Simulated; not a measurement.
With PBE (plane waves, PAW), CuCl in the zinc blende structure (F-43m) relaxes to a = 5.423 Å. Cu has 4 nearest neighbours from 2.35 Å (tetrahedral); Cl has 4 nearest neighbours from 2.35 Å (tetrahedral). Against the elements it lies at -381 meV/atom, with no fitted shifts.

It is gapped at this level: 0.52 eV (direct). The valence maximum lies at Γ and the conduction minimum at Γ. Electrons at the band edge weigh 0.22 mₑ (isotropic).

An equation-of-state fit gives a bulk modulus of 48.9 GPa.

Measured, for comparison: gap (eV) 3.39 [0 K or low temperature; 2 K; as given in arXiv:1206.3780] against 0.52; a (Å) 5.409 [0 K or low temperature; extrapolated to low temperature; as given in arXiv:1206.3780] against 5.423; B₀ (GPa) 38.1 [temperature not stated; as given in Abhijith M. Gopakumar, M. K. Gupta, R. Mittal et al., Physical Chemistry Chemical Physics (2017), arXiv:1612.07068] against 48.9. The calculation is for a static lattice.

The PBE relaxation kept the symmetry of its start. No spin polarisation was allowed. The references are the lowest solids computed at this level, not always the standard phases (solids in place of the gases).

Potentials: the earlier of the program's two PAW sets.
